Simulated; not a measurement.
# CH5NSi: reading failed and doubtful runs

3 inputs were typed for CH5NSi. Each is run as it stands; the log then has to tell whether the result can be used.

Program: an electronic-structure code, Gaussian basis. Level of theory: the settings change from run to run. These are calculated values, not measurements.

## 1. The geometry

An earlier PBE0-D4 in a triple-zeta def2 set relaxation fixed the geometry.

8 atoms, charge 0, spin multiplicity 1.

Atoms are counted from 1 here; the program's logs count them from 0.

Bond lengths: N1–C2 1.269 Å, N1–H4 1.023 Å, C2–Si3 1.889 Å, C2–H5 1.102 Å, Si3–H6 1.488 Å, Si3–H7 1.488 Å, Si3–H8 1.481 Å. Angles: C2–N1–H4 111.5°, N1–C2–Si3 119.7°, N1–C2–H5 122.0°, Si3–C2–H5 118.3°, C2–Si3–H6 108.9°, C2–Si3–H7 108.9°, C2–Si3–H8 109.8°, H6–Si3–H7 107.8°, H6–Si3–H8 110.7°, H7–Si3–H8 110.7°.

Geometry (Å):

```mol
CH5NSi
  3D, bonds by distance, orders not assigned

  8  7  0  0  0  0  0  0  0  0999 V2000
   -1.3160   -0.1397   -1.0805 N   0  0
   -0.3492    0.4666   -0.5244 C   0  0
    0.6992   -0.4292    0.7662 Si  0  0
   -1.7967    0.4600   -1.7555 H   0  0
   -0.0962    1.5105   -0.7705 H   0  0
    0.6355    0.3246    2.0476 H   0  0
    2.1170   -0.4388    0.3144 H   0  0
    0.1986   -1.8110    0.9470 H   0  0
  1  2  8  0
  2  3  8  0
  1  4  8  0
  2  5  8  0
  3  6  8  0
  3  7  8  0
  3  8  8  0
M  END
```

## 2. Input 1

in.yaml

```yaml
crystal:
  periodic: [false, false, false]
  atoms:
    - {symbol: N, position_ang: [-3.209214, -0.630563, -2.247090]}
    - {symbol: C, position_ang: [-0.869415, 1.154861, -1.379120]}
    - {symbol: Si, position_ang: [1.618401, -1.012957, 1.661792]}
    - {symbol: H, position_ang: [-3.729226, 0.966989, -3.736234]}
    - {symbol: H, position_ang: [-0.473242, 3.134429, -1.904466]}
    - {symbol: H, position_ang: [1.470440, 0.746271, 4.566899]}
    - {symbol: H, position_ang: [4.727563, -1.121332, 0.580948]}
    - {symbol: H, position_ang: [0.500877, -3.745302, 2.152324]}
basis:
  gaussian: {orbitals: 6-31G}
hamiltonian: {xc: {name: revPBE0}, dispersion: d3bjatm}
```

Launch:

```bash
$ dft run in.yaml --threads 2 --pin off --events-out ev --progress --plain --max-ram 4352MiB
```

Output:

```text
Functional definition: revPBE0
  name "revPBE0"
  cite "Zhang & Yang, Phys. Rev. Lett. 80, 890 (1998) doi:10.1103/PhysRevLett.80.890"
  cite "Adamo & Barone, J. Chem. Phys. 110, 6158 (1999) doi:10.1063/1.478522"
  cite "Perdew, Burke & Ernzerhof, Phys. Rev. Lett. 77, 3865 (1996) doi:10.1103/PhysRevLett.77.3865"
  parameter a = 0.25
  parameter kappa = 1.245
  parameter beta = 0.06672455060314922
  exchange = (1 - a)*pbe_x(kappa = kappa, mu = beta*pi^2/3) + a*exact_x
  correlation = pbe_c(beta = beta)
562 factors; integrals over basis functions are off by at most 2.2e-4 eV
mean field evaluation 1: about -10407.1393 eV, gradient 9.7e1 eV
mean field evaluation 2: about -10057.2102 eV, gradient 1.7e2 eV
mean field evaluation 4: about -10335.3266 eV, gradient 1.3e2 eV
mean field evaluation 8: about -10409.5321 eV, gradient 5.7e1 eV
mean field evaluation 16: about -10448.4455 eV, gradient 2.4e-1 eV
mean field evaluation 32: about -10448.2160 eV, gradient 3.7e0 eV
mean field evaluation 64: about -10448.2385 eV, gradient 6.0e0 eV
mean field evaluation 96: about -10448.4210 eV, gradient 1.0e0 eV
mean field evaluation 128: about -10448.2195 eV, gradient 2.4e-4 eV
mean field -10448.45307472 eV, -383.9735682802 hartree, gradient 2.3e-6 eV, S^2 0.000000; 14 other end points of the search recorded, 0 dependent functions left out
reference -10448.45312402 eV, -383.9735700917 hartree; 16, 16 occupied and 25, 25 virtual orbitals, 562 factors
Total energy: -10448.62719208 eV, -383.9799669751 hartree
```

It took 3.6 s on 2 threads of Arm Neoverse V2, shared host.

**Diagnosis.** It ended without an error, which proves nothing about the input. The geometry is stretched to more than twice its size. The shortest distance is 2.09 Å (C2–H5), against 1.02 Å in the relaxed molecule. Its coordinates are also moved off the relaxed structure. Its energy is no property of the relaxed molecule. To mend it, use the relaxed coordinates.

## 3. Input 2

in.yaml

```yaml
crystal:
  periodic: [false, false, false]
  atoms:
    - {symbol: N, position_ang: [-1.316048, -0.139659, -1.080481]}
    - {symbol: C, position_ang: [-0.349203, 0.466561, -0.524369]}
    - {symbol: Si, position_ang: [0.699229, -0.429229, 0.766190]}
    - {symbol: H, position_ang: [-1.796674, 0.460046, -1.755544]}
    - {symbol: H, position_ang: [-0.096244, 1.510468, -0.770529]}
    - {symbol: H, position_ang: [0.635541, 0.324590, 2.047577]}
    - {symbol: H, position_ang: [2.116980, -0.438841, 0.314390]}
    - {symbol: H, position_ang: [0.198618, -1.811034, 0.946967]}
basis:
  gaussian: {orbitals: aug-pcseg-2}
hamiltonian: {xc: {name: HF}, dispersion: rvv10}
```

The command is unchanged.

Output:

```text
Error: inconsistent input (hamiltonian.dispersion, hamiltonian.xc): `dispersion: rvv10` has no transferable b for PBE exchange — Sabatini et al. (2013) fitted b=6.3 to rPW86, and the PBE refits of Peng & Perdew (2017) are task-dependent (b=6.6 S22 / b=10.0 layered). Use `xc: {exchange: rpw86, correlation: pbe}` for the original rVV10 or `xc: r2scan` for the r²SCAN+rVV10 pairing
```

It took 0.05 s on 2 threads of Arm Neoverse V2, shared host.

**Diagnosis.** The program refused the input. The dispersion term doesn't go with the functional. Cure: leave the dispersion key out, or pick one that has parameters for this functional.

## 4. Input 3

in.yaml

```yaml
crystal:
  periodic: [false, false, false]
  atoms:
    - {symbol: N, position_ang: [-1.316048, -0.139659, -1.080481]}
    - {symbol: C, position_ang: [-0.349203, 0.466561, -0.524369]}
    - {symbol: Si, position_ang: [0.699229, -0.429229, 0.766190]}
    - {symbol: H, position_ang: [-1.796674, 0.460046, -1.755544]}
    - {symbol: H, position_ang: [-0.096244, 1.510468, -0.770529]}
    - {symbol: H, position_ang: [0.635541, 0.324590, 2.047577]}
    - {symbol: H, position_ang: [2.116980, -0.438841, 0.314390]}
    - {symbol: H, position_ang: [0.198618, -1.811034, 0.946967]}
basis:
  gaussian: {orbitals: cc-pVDZ}
hamiltonian: {xc: {name: HF}}
correlation: {method: mp2, frozen_orbitals: {N: 9}}
accuracy: high
output: {forces: true}
```

Same command.

Output:

```text
Functional definition: HF
  name "HF"
  cite "Fock, Z. Phys. 61, 126 (1930) doi:10.1007/BF01340294"
  parent pbe
  exchange = exact_x
  correlation = 0
Error: "frozen_orbitals" has no count for C
```

Run time: 0.05 s. Hardware: 2 threads of Arm Neoverse V2, shared host.

What is wrong: The program refused the input. Frozen orbitals are typed for one element alone, and the program wants a count for each. To mend it, leave frozen_orbitals out, or give every element a count that its core really has.

## 5. How the tries ended

| input | level | ended | cause | time |
| --- | --- | --- | --- | --- |
| 1 | revPBE0/6-31G | converged | the geometry is stretched to more than twice its size | 3.6 s |
| 2 | HF/aug-pcseg-2 | refused | the dispersion term doesn't go with the functional | 0.05 s |
| 3 | MP2/cc-pVDZ | refused | frozen orbitals are typed for one element alone, and the program wants a count for each | 0.05 s |

**Reading.** 1 converged, 2 refused. A refusal costs next to no computing time. The dangerous case is the input that converges on a wrong geometry, charge, spin, basis or grid: often only a look at the input shows it.
